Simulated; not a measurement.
**C2H2O: up Jacob's ladder to CCSD(T)**

How much do the methods differ for C2H2O? The plan is to run it at one geometry with functionals of several rungs and with coupled cluster. The yardstick is the atomisation energy at the CCSD(T) limit.

Computed with an electronic-structure code, Gaussian basis. Level: functionals in def2-TZVPP, the program's frozen cores in correlated methods.

Plan: LDA (SPW92), PBE-D4, revPBE-D4, BLYP-D4, r2SCAN-D4, B97M-V, PBE0-D4, B3LYP-D4, r2SCANh-D4, r2SCAN0-D4, HSE06-D4, BHLYP-D4, CAM-B3LYP-D4, LC-ωPBE, ωB97X-V, ωB97M-V, B2PLYP, PBE-QIDH; CCSD(T)/def2-SVP; CCSD(T)/def2-TZVPP; CCSD(T)/def2-QZVPP; extrapolation to the limit; RPA on PBE.

### 1 Structure used throughout

An earlier PBE0-D4 in a triple-zeta def2 set relaxation fixed the geometry.

SMILES `C#CO`, 5 atoms, charge 0, spin multiplicity 1.

Atoms are counted from 1 here; the program's logs count them from 0.

Bond lengths: C1–C2 1.198 Å, C1–H4 1.062 Å, C2–O3 1.301 Å, O3–H5 0.964 Å. Angles: C2–C1–H4 179.7°, C1–C2–O3 176.6°, C2–O3–H5 110.2°.

### 2 LDA

This LDA is Slater exchange with PW92 correlation.

in.yaml reads:

```yaml
crystal:
  periodic: [false, false, false]
  atoms:
    - {symbol: C, position_ang: [-1.018056, 0.026350, -0.432120]}
    - {symbol: C, position_ang: [0.020039, -0.069723, 0.157530]}
    - {symbol: O, position_ang: [1.108008, -0.198780, 0.859471]}
    - {symbol: H, position_ang: [-1.935710, 0.113604, -0.960262]}
    - {symbol: H, position_ang: [1.875619, 0.054948, 0.333881]}
basis:
  gaussian: {orbitals: def2-TZVPP}
hamiltonian: {xc: lda}
output: {orbitals: {seedname: orbitals}}
```

Started as:

```bash
$ dft run in.yaml --threads 4 --pin off --events-out ev --progress --plain --max-ram 10444MiB
```

After this run come: PBE-D4 (GGA); revPBE-D4 (GGA); BLYP-D4 (GGA); r2SCAN-D4 (meta-GGA); B97M-V (meta-GGA); B3LYP-D4 (hybrid); r2SCANh-D4 (hybrid); r2SCAN0-D4 (hybrid); HSE06-D4 (hybrid); BHLYP-D4 (hybrid); CAM-B3LYP-D4 (range-separated); LC-ωPBE (range-separated); ωB97X-V (range-separated); ωB97M-V (range-separated); B2PLYP (double hybrid); PBE-QIDH (double hybrid); CCSD(T) in def2-SVP; CCSD(T) in def2-TZVPP; CCSD(T) in def2-QZVPP; RPA on PBE orbitals.

Q: Predict the results of all the runs planned. Wanted: atomisation energy, CCSD(T)/CBS; farthest beyond LDA; mean size of error, GGA; mean size of error, meta-GGA; mean size of error, hybrid; mean size of error, range-separated; mean size of error, double hybrid; gap, smallest and largest; T1 diagnostic.

As calculated:

| quantity | value |
| --- | --- |
| atomisation energy, CCSD(T)/CBS | 21.578 eV |
| functionals within 0.108 eV (0.5 %) | r2SCAN-D4, B97M-V, B3LYP-D4, LC-ωPBE, ωB97X-V, B2PLYP |
| farthest beyond LDA | BHLYP-D4 (-1.099 eV) |
| mean size of error, GGA | 0.519 eV |
| mean size of error, meta-GGA | 0.056 eV |
| mean size of error, hybrid | 0.373 eV |
| mean size of error, range-separated | 0.080 eV |
| mean size of error, double hybrid | 0.097 eV |
| gap, smallest and largest | 5.21 eV (BLYP-D4), 12.68 eV (LC-ωPBE) |
| T1 diagnostic | 0.0130 |
| triples share of the correlation energy | 4.4 % |

In words: LDA overbinds by 4.070 eV (19 %). PBE-D4 misses by +1.014 eV. Double hybrids carry the basis error of their MP2 part in triple zeta, and no dispersion term here, so their miss is partly the set-up's. The rungs meta-GGA, range-separated, double hybrid miss on average by less than the doubt on the reference (0.108 eV), so they tie; GGA functionals have the largest mean beyond LDA (0.519 eV). Misses under about 0.108 eV are within the doubt on the reference itself, which lacks core-valence correlation, relativity and higher excitations. Hartree-Fock recovers 67 % of the binding; the rest is correlation. CCSD(T) in def2-SVP is off by -1.121 eV, worse than the median functional, from the basis alone. The gap grows from 5.2 to 12.7 eV across the functionals, mostly with the share of exact exchange. Against the measured enthalpy of formation, CCSD(T)/CBS is off by +0.099 eV and PBE-D4 by -0.915 eV. Left out at every level are anharmonicity, which would lower the calculated values a little, and the spin-orbit lowering of the C, O atoms, which would raise them a little; core-valence correlation, missing in the reference, would lower it.

**Sources of the measured values.**

Active Thermochemical Tables 1.112 reports, for the gas of C2H2O at 298.15 K: enthalpy of formation 92.7 ± 1.4 kJ/mol.

Run times: 23 of the runs behind this (inputs of 5 atoms) took 0.25 to 33 s of wall time each (median 0.7 s), on 4 threads of Arm Neoverse V2. Of these: CCSD(T)/def2-SVP single point, 0.3 s; PBE0-D4/def2-TZVPP single point, 0.45 s; LC-wPBE/def2-TZVPP single point, 0.55 s; r2SCAN0-D4/def2-TZVPP single point, 1 s; wB97M-V/def2-TZVPP single point, 1.7 s; CCSD(T)/def2-QZVPP single point, 33 s. Each time covers all that its run computed. The hosts were shared with other jobs. The program was a development build.
